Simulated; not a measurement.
# P₃H (singlet): PBE, r2SCAN, PBE0, B3LYP, wB97M-V, B2PLYP, RKS PBE0, RPA-PBE over vertical spin and charge gaps and displaced geometries, cc-pVDZ, part 2 of 3

Gaussian basis; cc-pVDZ, all electrons in the functionals, frozen cores in the correlation of double hybrids and RPA.

## 15. B3LYP, charge 1, doublet

Input file in.yaml:

```yaml
crystal:
  periodic: [false, false, false]
  atoms:
    - {symbol: P, position_ang: [0.000006, -0.336513, 2.449648]}
    - {symbol: P, position_ang: [-0.000047, -0.237169, 0.558764]}
    - {symbol: P, position_ang: [0.000001, -0.425129, -1.459810]}
    - {symbol: H, position_ang: [0.000040, 0.998811, -1.548602]}
basis:
  gaussian: {orbitals: cc-pVDZ}
total_charge: 1
magnetization: {spin_polarized: true, initial_magnetization: 1}
hamiltonian: {xc: {name: B3LYP}}
```

Launch:

```sh
$ dft run in.yaml --threads 1 --pin off --events-out ev --progress --plain --max-ram 2393MiB
```

What it wrote, shortened:

```text
Functional definition: B3LYP
  name "B3LYP"
  cite "Stephens, Devlin, Chabalowski & Frisch, J. Phys. Chem. 98, 11623 (1994) doi:10.1021/j100096a001"
  cite "Becke, Phys. Rev. A 38, 3098 (1988) doi:10.1103/PhysRevA.38.3098"
  cite "Lee, Yang & Parr, Phys. Rev. B 37, 785 (1988) doi:10.1103/PhysRevB.37.785"
  cite "Vosko, Wilk & Nusair, Can. J. Phys. 58, 1200 (1980) doi:10.1139/p80-159"
[...]
623 factors; integrals over basis functions are off by at most 1.4e-3 eV
[...]
mean field -27874.02228861 eV, -1024.3514254154 hartree, gradient 7.5e-5 eV, S^2 0.789722; 0 other end points of the search recorded, 0 dependent functions left out
reference -27874.02249880 eV, -1024.3514331400 hartree; 23, 22 occupied and 36, 37 virtual orbitals, 623 factors
Total energy: -27874.02249880 eV, -1024.3514331400 hartree
```

Wall time 6.5 s (1 thread of Intel Xeon at 2.50GHz, shared host).

From the report: ⟨S²⟩ of the determinant 0.790 (pure doublet: 0.75).

From charge 0, singlet: +8.248 eV.

## 16. B3LYP, displaced geometry v1

Input file in.yaml:

```yaml
crystal:
  periodic: [false, false, false]
  atoms:
    - {symbol: P, position_ang: [0.002343, -0.338358, 2.471869]}
    - {symbol: P, position_ang: [0.001457, -0.255156, 0.569832]}
    - {symbol: P, position_ang: [0.049469, -0.383806, -1.491355]}
    - {symbol: H, position_ang: [-0.053269, 0.977320, -1.550345]}
basis:
  gaussian: {orbitals: cc-pVDZ}
magnetization: {spin_polarized: true, initial_magnetization: 0}
hamiltonian: {xc: {name: B3LYP}}
```

The command is unchanged.

What it wrote, shortened:

```text
Functional definition: B3LYP
  name "B3LYP"
  cite "Stephens, Devlin, Chabalowski & Frisch, J. Phys. Chem. 98, 11623 (1994) doi:10.1021/j100096a001"
  cite "Becke, Phys. Rev. A 38, 3098 (1988) doi:10.1103/PhysRevA.38.3098"
  cite "Lee, Yang & Parr, Phys. Rev. B 37, 785 (1988) doi:10.1103/PhysRevB.37.785"
  cite "Vosko, Wilk & Nusair, Can. J. Phys. 58, 1200 (1980) doi:10.1139/p80-159"
[...]
623 factors; integrals over basis functions are off by at most 1.1e-3 eV
[...]
mean field -27882.23831187 eV, -1024.6533587014 hartree, gradient 1.8e-5 eV, S^2 0.000000; 1 other end points of the search recorded, 0 dependent functions left out
reference -27882.23853364 eV, -1024.6533668511 hartree; 23, 23 occupied and 36, 36 virtual orbitals, 623 factors
Total energy: -27882.23853364 eV, -1024.6533668511 hartree
```

Wall time 5.5 s (1 thread of Intel Xeon at 2.50GHz, shared host).

From the report: ⟨S²⟩ of the determinant 0.000 (pure singlet: 0.00).

From charge 0, singlet: +0.032 eV.

## 17. B3LYP, displaced geometry v2

Input file in.yaml:

```yaml
crystal:
  periodic: [false, false, false]
  atoms:
    - {symbol: P, position_ang: [0.083545, -0.011846, 1.950424]}
    - {symbol: P, position_ang: [-0.081383, 0.095871, 0.071133]}
    - {symbol: P, position_ang: [-0.004714, -0.124512, -1.955621]}
    - {symbol: H, position_ang: [0.078433, 1.244158, -2.026199]}
basis:
  gaussian: {orbitals: cc-pVDZ}
magnetization: {spin_polarized: true, initial_magnetization: 0}
hamiltonian: {xc: {name: B3LYP}}
```

The command is unchanged.

What it wrote, shortened:

```text
Functional definition: B3LYP
  name "B3LYP"
  cite "Stephens, Devlin, Chabalowski & Frisch, J. Phys. Chem. 98, 11623 (1994) doi:10.1021/j100096a001"
  cite "Becke, Phys. Rev. A 38, 3098 (1988) doi:10.1103/PhysRevA.38.3098"
  cite "Lee, Yang & Parr, Phys. Rev. B 37, 785 (1988) doi:10.1103/PhysRevB.37.785"
  cite "Vosko, Wilk & Nusair, Can. J. Phys. 58, 1200 (1980) doi:10.1139/p80-159"
[...]
623 factors; integrals over basis functions are off by at most 1.1e-3 eV
[...]
mean field -27882.20662978 eV, -1024.6521944060 hartree, gradient 3.5e-5 eV, S^2 0.000000; 1 other end points of the search recorded, 0 dependent functions left out
reference -27882.20685013 eV, -1024.6522025038 hartree; 23, 23 occupied and 36, 36 virtual orbitals, 623 factors
Total energy: -27882.20685013 eV, -1024.6522025038 hartree
```

It took 6.5 s on 1 thread of Intel Xeon at 2.50GHz, shared host.

From the report: ⟨S²⟩ of the determinant 0.000 (pure singlet: 0.00).

From charge 0, singlet: +0.064 eV.

## 18. wB97M-V, charge 0, singlet

Input file in.yaml:

```yaml
crystal:
  periodic: [false, false, false]
  atoms:
    - {symbol: P, position_ang: [0.000006, -0.336513, 2.449648]}
    - {symbol: P, position_ang: [-0.000047, -0.237169, 0.558764]}
    - {symbol: P, position_ang: [0.000001, -0.425129, -1.459810]}
    - {symbol: H, position_ang: [0.000040, 0.998811, -1.548602]}
basis:
  gaussian: {orbitals: cc-pVDZ}
magnetization: {spin_polarized: true, initial_magnetization: 0}
hamiltonian: {xc: {name: wB97M-V}}
output: {forces: true, orbitals: {seedname: orbitals}}
```

The command is unchanged.

What it wrote, shortened:

```text
Functional definition: wB97M-V
  name "wB97M-V"
  cite "Mardirossian & Head-Gordon, J. Chem. Phys. 144, 214110 (2016) doi:10.1063/1.4952647"
  cite "Becke, J. Chem. Phys. 107, 8554 (1997) doi:10.1063/1.475007"
  cite "Vydrov & Van Voorhis, J. Chem. Phys. 133, 244103 (2010) doi:10.1063/1.3521275"
  # Of w^i u^j: cxij and so on, Table III.
[...]
  gx(w, u) = 1 - cx + cx01*u + cx10*w
[...]
Total energy: -27879.10785355 eV, -1024.5383164801 hartree
Atom 0 at     0.000006    -0.336513     2.449648 Å, force    -0.000044    -0.008263     0.297765 eV/Å
Atom 1 at    -0.000047    -0.237169     0.558764 Å, force     0.000079     0.046067     0.240651 eV/Å
Atom 2 at     0.000001    -0.425129    -1.459810 Å, force    -0.000031    -0.218322    -0.519482 eV/Å
Atom 3 at     0.000040     0.998811    -1.548602 Å, force    -0.000004     0.180518    -0.018934 eV/Å
Dipole moment:     0.000004     0.116260     0.028655 e Å
```

Wall time 22 s (1 thread of Intel Xeon at 2.50GHz, shared host); peak memory 0.26 GiB.

From the report: ⟨S²⟩ of the determinant 0.000 (pure singlet: 0.00).

## 19. wB97M-V, charge 1, doublet

in.yaml: that of step 18 with these lines changed.

```diff
@@ -9,3 +9,4 @@
   gaussian: {orbitals: cc-pVDZ}
-magnetization: {spin_polarized: true, initial_magnetization: 0}
+total_charge: 1
+magnetization: {spin_polarized: true, initial_magnetization: 1}
 hamiltonian: {xc: {name: wB97M-V}}
```

Same command.

What it wrote:

```text
Functional definition: wB97M-V
  name "wB97M-V"
  cite "Mardirossian & Head-Gordon, J. Chem. Phys. 144, 214110 (2016) doi:10.1063/1.4952647"
  cite "Becke, J. Chem. Phys. 107, 8554 (1997) doi:10.1063/1.475007"
  cite "Vydrov & Van Voorhis, J. Chem. Phys. 133, 244103 (2010) doi:10.1063/1.3521275"
  # Of w^i u^j: cxij and so on, Table III.
  parameter omega = 0.3/bohr
  parameter cx = 0.15
  parameter cx01 = 1.007
  parameter cx10 = 0.259
  parameter css00 = 0.443
  parameter css04 = -1.437
  parameter css10 = -4.535
  parameter css20 = -3.390
  parameter css43 = 4.278
  parameter cos00 = 1.000
  parameter cos10 = 1.358
  parameter cos20 = 2.924
  parameter cos21 = -8.812
  parameter cos60 = -1.390
  parameter cos61 = 9.142
  parameter b = 6.0
  parameter c = 0.01
  gx(w, u) = 1 - cx + cx01*u + cx10*w
  gss(w, u) = css00 + css04*u^4 + css10*w + css20*w^2 + css43*w^4*u^3
  gos(w, u) = cos00 + cos10*w + (cos20 + cos21*u)*w^2 + (cos60 + cos61*u)*w^6
  exchange = spin_sum(e_x_unif_sr(omega)*gx(b97_w, b97_u_x)) + cx*exact_x_sr(omega) + exact_x_lr(omega)
  correlation = spin_sum(e_c_pw_mod_same_spin*gss(b97_w, b97_u_same))
      + integral(e_c_pw_mod_opposite_spin*gos(b97_w_opposite, b97_u_opposite)) + vv10(b, c)
623 factors; integrals over basis functions are off by at most 1.4e-3 eV
175 factors; integrals over basis functions are off by at most 1.0e-5 eV
mean field evaluation 1: about -27870.1715 eV, gradient 8.2e0 eV
mean field evaluation 2: about -27870.3861 eV, gradient 7.5e0 eV
mean field evaluation 4: about -27870.7872 eV, gradient 8.5e-1 eV
mean field evaluation 8: about -27870.8885 eV, gradient 8.9e-2 eV
mean field evaluation 16: about -27870.8894 eV, gradient 4.4e-3 eV
mean field -27870.88935933 eV, -1024.2362923881 hartree, gradient 5.0e-5 eV, S^2 0.808248; 0 other end points of the search recorded, 0 dependent functions left out
the calculation of the forces begins
reference -27870.88939210 eV, -1024.2362935923 hartree; 23, 22 occupied and 36, 37 virtual orbitals, 623 factors
Total energy: -27870.88939210 eV, -1024.2362935923 hartree
Atom 0 at     0.000006    -0.336513     2.449648 Å, force     0.000004    -0.065981     0.712323 eV/Å
Atom 1 at    -0.000047    -0.237169     0.558764 Å, force    -0.000025     0.219006     0.771178 eV/Å
Atom 2 at     0.000001    -0.425129    -1.459810 Å, force     0.000020    -0.366204    -1.453392 eV/Å
Atom 3 at     0.000040     0.998811    -1.548602 Å, force     0.000001     0.213179    -0.030109 eV/Å
Dipole moment:     0.000012     0.122002    -0.100589 e Å
```

Wall time 26 s (1 thread of Intel Xeon at 2.50GHz, shared host); peak memory 0.26 GiB.

From the report: ⟨S²⟩ of the determinant 0.808 (pure doublet: 0.75).

From charge 0, singlet: +8.218 eV.

## 20. wB97M-V, displaced geometry v1

Input file in.yaml:

```yaml
crystal:
  periodic: [false, false, false]
  atoms:
    - {symbol: P, position_ang: [0.002343, -0.338358, 2.471869]}
    - {symbol: P, position_ang: [0.001457, -0.255156, 0.569832]}
    - {symbol: P, position_ang: [0.049469, -0.383806, -1.491355]}
    - {symbol: H, position_ang: [-0.053269, 0.977320, -1.550345]}
basis:
  gaussian: {orbitals: cc-pVDZ}
magnetization: {spin_polarized: true, initial_magnetization: 0}
hamiltonian: {xc: {name: wB97M-V}}
output: {forces: true, orbitals: {seedname: orbitals}}
```

Launched as before.

What it wrote, shortened:

```text
Functional definition: wB97M-V
  name "wB97M-V"
  cite "Mardirossian & Head-Gordon, J. Chem. Phys. 144, 214110 (2016) doi:10.1063/1.4952647"
  cite "Becke, J. Chem. Phys. 107, 8554 (1997) doi:10.1063/1.475007"
  cite "Vydrov & Van Voorhis, J. Chem. Phys. 133, 244103 (2010) doi:10.1063/1.3521275"
  # Of w^i u^j: cxij and so on, Table III.
[...]
  gx(w, u) = 1 - cx + cx01*u + cx10*w
[...]
Total energy: -27879.06007873 eV, -1024.5365607876 hartree
Atom 0 at     0.002343    -0.338358     2.471869 Å, force    -0.012054    -0.012134    -0.145665 eV/Å
Atom 1 at     0.001457    -0.255156     0.569832 Å, force     0.026479     0.040020    -0.083986 eV/Å
Atom 2 at     0.049469    -0.383806    -1.491355 Å, force     0.112978    -1.674764     0.262953 eV/Å
Atom 3 at    -0.053269     0.977320    -1.550345 Å, force    -0.127403     1.646878    -0.033302 eV/Å
Dipole moment:    -0.009950     0.125416     0.054534 e Å
```

Run time: 24 s. Hardware: 1 thread of Intel Xeon at 2.50GHz, shared host; peak memory 0.26 GiB.

From the report: ⟨S²⟩ of the determinant 0.000 (pure singlet: 0.00).

From charge 0, singlet: +0.048 eV.

## 21. wB97M-V, displaced geometry v2

Input file in.yaml:

```yaml
crystal:
  periodic: [false, false, false]
  atoms:
    - {symbol: P, position_ang: [0.083545, -0.011846, 1.950424]}
    - {symbol: P, position_ang: [-0.081383, 0.095871, 0.071133]}
    - {symbol: P, position_ang: [-0.004714, -0.124512, -1.955621]}
    - {symbol: H, position_ang: [0.078433, 1.244158, -2.026199]}
basis:
  gaussian: {orbitals: cc-pVDZ}
magnetization: {spin_polarized: true, initial_magnetization: 0}
hamiltonian: {xc: {name: wB97M-V}}
output: {orbitals: {seedname: orbitals}}
```

The command is unchanged.

What it wrote, shortened:

```text
Functional definition: wB97M-V
  name "wB97M-V"
  cite "Mardirossian & Head-Gordon, J. Chem. Phys. 144, 214110 (2016) doi:10.1063/1.4952647"
  cite "Becke, J. Chem. Phys. 107, 8554 (1997) doi:10.1063/1.475007"
  cite "Vydrov & Van Voorhis, J. Chem. Phys. 133, 244103 (2010) doi:10.1063/1.3521275"
  # Of w^i u^j: cxij and so on, Table III.
[...]
  gx(w, u) = 1 - cx + cx01*u + cx10*w
[...]
623 factors; integrals over basis functions are off by at most 1.1e-3 eV
175 factors; integrals over basis functions are off by at most 9.2e-6 eV
[...]
mean field -27879.05033429 eV, -1024.5362026861 hartree, gradient 5.9e-5 eV, S^2 0.000000; 3 other end points of the search recorded, 0 dependent functions left out
reference -27879.05036657 eV, -1024.5362038724 hartree; 23, 23 occupied and 36, 36 virtual orbitals, 623 factors
Total energy: -27879.05036657 eV, -1024.5362038724 hartree
```

Run time: 24 s. Hardware: 1 thread of Intel Xeon at 2.50GHz, shared host; peak memory 0.26 GiB.

From the report: ⟨S²⟩ of the determinant 0.000 (pure singlet: 0.00).

From charge 0, singlet: +0.057 eV.

## 22. B2PLYP, charge 0, singlet

Input file in.yaml:

```yaml
crystal:
  periodic: [false, false, false]
  atoms:
    - {symbol: P, position_ang: [0.000006, -0.336513, 2.449648]}
    - {symbol: P, position_ang: [-0.000047, -0.237169, 0.558764]}
    - {symbol: P, position_ang: [0.000001, -0.425129, -1.459810]}
    - {symbol: H, position_ang: [0.000040, 0.998811, -1.548602]}
basis:
  gaussian: {orbitals: cc-pVDZ}
magnetization: {spin_polarized: true, initial_magnetization: 0}
hamiltonian: {xc: {name: B2PLYP}}
correlation: {electrons: outside_noble_gas}
```

The command is unchanged.

What it wrote, shortened:

```text
Functional definition: B2PLYP
  name "B2PLYP"
  cite "Grimme, J. Chem. Phys. 124, 034108 (2006) doi:10.1063/1.2148954"
  cite "Becke, Phys. Rev. A 38, 3098 (1988) doi:10.1103/PhysRevA.38.3098"
  cite "Lee, Yang & Parr, Phys. Rev. B 37, 785 (1988) doi:10.1103/PhysRevB.37.785"
[...]
623 factors; integrals over basis functions are off by at most 1.4e-3 eV
[...]
mean field -27866.73471753 eV, -1024.0836121179 hartree, gradient 1.6e-6 eV, S^2 0.000000; 6 other end points of the search recorded, 0 dependent functions left out
15 core orbitals not correlated: weight in the atoms' cores, before any rotation towards them, 1.000 or more for the frozen orbitals, at most 0.000 for the correlated occupied ones
reference -27866.73485814 eV, -1024.0836172853 hartree; 8, 8 occupied and 36, 36 virtual orbitals, 623 factors
second order -12.73060863 eV of doubles, -0.00000000 eV of singles
Total energy: -27870.17212247 eV, -1024.2099344196 hartree
```

It took 14 s on 1 thread of Intel Xeon at 2.50GHz, shared host.

From the report: ⟨S²⟩ of the determinant 0.000 (pure singlet: 0.00).

## 23. B2PLYP, charge 1, doublet

in.yaml: that of step 22 with these lines changed.

```diff
@@ -9,3 +9,4 @@
   gaussian: {orbitals: cc-pVDZ}
-magnetization: {spin_polarized: true, initial_magnetization: 0}
+total_charge: 1
+magnetization: {spin_polarized: true, initial_magnetization: 1}
 hamiltonian: {xc: {name: B2PLYP}}
```

Same command.

What it wrote, shortened:

```text
Functional definition: B2PLYP
  name "B2PLYP"
  cite "Grimme, J. Chem. Phys. 124, 034108 (2006) doi:10.1063/1.2148954"
  cite "Becke, Phys. Rev. A 38, 3098 (1988) doi:10.1103/PhysRevA.38.3098"
  cite "Lee, Yang & Parr, Phys. Rev. B 37, 785 (1988) doi:10.1103/PhysRevB.37.785"
[...]
623 factors; integrals over basis functions are off by at most 1.4e-3 eV
[...]
mean field -27858.93576792 eV, -1023.7970060062 hartree, gradient 7.4e-6 eV, S^2 0.915090; 2 other end points of the search recorded, 0 dependent functions left out
15 core orbitals not correlated: weight in the atoms' cores, before any rotation towards them, 1.000 or more for the frozen orbitals, at most 0.000 for the correlated occupied ones
reference -27858.93590277 eV, -1023.7970109618 hartree; 8, 7 occupied and 36, 37 virtual orbitals, 623 factors
second order -11.14987756 eV of doubles, -0.00000000 eV of singles
Total energy: -27861.94636971 eV, -1023.9076435813 hartree
```

It took 10 s on 1 thread of Intel Xeon at 2.50GHz, shared host.

From the report: ⟨S²⟩ of the determinant 0.915 (pure doublet: 0.75).

From charge 0, singlet: +8.226 eV.

## 24. B2PLYP, displaced geometry v1

Input file in.yaml:

```yaml
crystal:
  periodic: [false, false, false]
  atoms:
    - {symbol: P, position_ang: [0.002343, -0.338358, 2.471869]}
    - {symbol: P, position_ang: [0.001457, -0.255156, 0.569832]}
    - {symbol: P, position_ang: [0.049469, -0.383806, -1.491355]}
    - {symbol: H, position_ang: [-0.053269, 0.977320, -1.550345]}
basis:
  gaussian: {orbitals: cc-pVDZ}
magnetization: {spin_polarized: true, initial_magnetization: 0}
hamiltonian: {xc: {name: B2PLYP}}
correlation: {electrons: outside_noble_gas}
```

Same command.

What it wrote, shortened:

```text
Functional definition: B2PLYP
  name "B2PLYP"
  cite "Grimme, J. Chem. Phys. 124, 034108 (2006) doi:10.1063/1.2148954"
  cite "Becke, Phys. Rev. A 38, 3098 (1988) doi:10.1103/PhysRevA.38.3098"
  cite "Lee, Yang & Parr, Phys. Rev. B 37, 785 (1988) doi:10.1103/PhysRevB.37.785"
[...]
623 factors; integrals over basis functions are off by at most 1.1e-3 eV
[...]
mean field -27866.69795827 eV, -1024.0822612403 hartree, gradient 9.8e-6 eV, S^2 0.000000; 6 other end points of the search recorded, 0 dependent functions left out
15 core orbitals not correlated: weight in the atoms' cores, before any rotation towards them, 1.000 or more for the frozen orbitals, at most 0.000 for the correlated occupied ones
reference -27866.69809918 eV, -1024.0822664186 hartree; 8, 8 occupied and 36, 36 virtual orbitals, 623 factors
second order -12.78345290 eV of doubles, -0.00000000 eV of singles
Total energy: -27870.14963147 eV, -1024.2091078905 hartree
```

It took 13 s on 1 thread of Intel Xeon at 2.50GHz, shared host.

From the report: ⟨S²⟩ of the determinant 0.000 (pure singlet: 0.00).

From charge 0, singlet: +0.022 eV.

## 25. B2PLYP, displaced geometry v2

Input file in.yaml:

```yaml
crystal:
  periodic: [false, false, false]
  atoms:
    - {symbol: P, position_ang: [0.083545, -0.011846, 1.950424]}
    - {symbol: P, position_ang: [-0.081383, 0.095871, 0.071133]}
    - {symbol: P, position_ang: [-0.004714, -0.124512, -1.955621]}
    - {symbol: H, position_ang: [0.078433, 1.244158, -2.026199]}
basis:
  gaussian: {orbitals: cc-pVDZ}
magnetization: {spin_polarized: true, initial_magnetization: 0}
hamiltonian: {xc: {name: B2PLYP}}
correlation: {electrons: outside_noble_gas}
```

Same command.

What it wrote, shortened:

```text
Functional definition: B2PLYP
  name "B2PLYP"
  cite "Grimme, J. Chem. Phys. 124, 034108 (2006) doi:10.1063/1.2148954"
  cite "Becke, Phys. Rev. A 38, 3098 (1988) doi:10.1103/PhysRevA.38.3098"
  cite "Lee, Yang & Parr, Phys. Rev. B 37, 785 (1988) doi:10.1103/PhysRevB.37.785"
[...]
623 factors; integrals over basis functions are off by at most 1.1e-3 eV
[...]
mean field -27866.67993240 eV, -1024.0815988017 hartree, gradient 4.6e-6 eV, S^2 0.000000; 6 other end points of the search recorded, 0 dependent functions left out
15 core orbitals not correlated: weight in the atoms' cores, before any rotation towards them, 1.000 or more for the frozen orbitals, at most 0.000 for the correlated occupied ones
reference -27866.68007271 eV, -1024.0816039581 hartree; 8, 8 occupied and 36, 36 virtual orbitals, 623 factors
second order -12.71524596 eV of doubles, -0.00000000 eV of singles
Total energy: -27870.11318912 eV, -1024.2077686591 hartree
```

Run time: 16 s. Hardware: 1 thread of Intel Xeon at 2.50GHz, shared host.

From the report: ⟨S²⟩ of the determinant 0.000 (pure singlet: 0.00).

From charge 0, singlet: +0.059 eV.

## 26. RKS PBE0, charge 0, singlet

Input file in.yaml:

```yaml
crystal:
  periodic: [false, false, false]
  atoms:
    - {symbol: P, position_ang: [0.000006, -0.336513, 2.449648]}
    - {symbol: P, position_ang: [-0.000047, -0.237169, 0.558764]}
    - {symbol: P, position_ang: [0.000001, -0.425129, -1.459810]}
    - {symbol: H, position_ang: [0.000040, 0.998811, -1.548602]}
basis:
  gaussian: {orbitals: cc-pVDZ}
hamiltonian: {xc: {name: PBE0}}
```

Launched as before.

What it wrote, shortened:

```text
Functional definition: PBE0
  name "PBE0"
  cite "Adamo & Barone, J. Chem. Phys. 110, 6158 (1999) doi:10.1063/1.478522"
  cite "Perdew, Burke & Ernzerhof, Phys. Rev. Lett. 77, 3865 (1996) doi:10.1103/PhysRevLett.77.3865"
  parent pbe
[...]
623 factors; integrals over basis functions are off by at most 1.4e-3 eV
[...]
mean field -27870.37518482 eV, -1024.2173968234 hartree, gradient 1.6e-5 eV, S^2 0.000000; 0 other end points of the search recorded, 0 dependent functions left out
reference -27870.37520613 eV, -1024.2173976065 hartree; 23, 23 occupied and 36, 36 virtual orbitals, 623 factors
Total energy: -27870.37520613 eV, -1024.2173976065 hartree
```

It took 3 s on 1 thread of Intel Xeon at 2.50GHz, shared host.

## 27. RKS PBE0, displaced geometry v1

Input file in.yaml:

```yaml
crystal:
  periodic: [false, false, false]
  atoms:
    - {symbol: P, position_ang: [0.002343, -0.338358, 2.471869]}
    - {symbol: P, position_ang: [0.001457, -0.255156, 0.569832]}
    - {symbol: P, position_ang: [0.049469, -0.383806, -1.491355]}
    - {symbol: H, position_ang: [-0.053269, 0.977320, -1.550345]}
basis:
  gaussian: {orbitals: cc-pVDZ}
hamiltonian: {xc: {name: PBE0}}
```

Launched as before.

What it wrote, shortened:

```text
Functional definition: PBE0
  name "PBE0"
  cite "Adamo & Barone, J. Chem. Phys. 110, 6158 (1999) doi:10.1063/1.478522"
  cite "Perdew, Burke & Ernzerhof, Phys. Rev. Lett. 77, 3865 (1996) doi:10.1103/PhysRevLett.77.3865"
  parent pbe
[...]
623 factors; integrals over basis functions are off by at most 1.1e-3 eV
[...]
mean field -27870.32290295 eV, -1024.2154755002 hartree, gradient 2.3e-5 eV, S^2 0.000000; 0 other end points of the search recorded, 0 dependent functions left out
reference -27870.32292439 eV, -1024.2154762878 hartree; 23, 23 occupied and 36, 36 virtual orbitals, 623 factors
Total energy: -27870.32292439 eV, -1024.2154762878 hartree
```

Wall time 3.9 s (1 thread of Intel Xeon at 2.50GHz, shared host).

From charge 0, singlet: +0.052 eV.

[end of part 2 of 3]
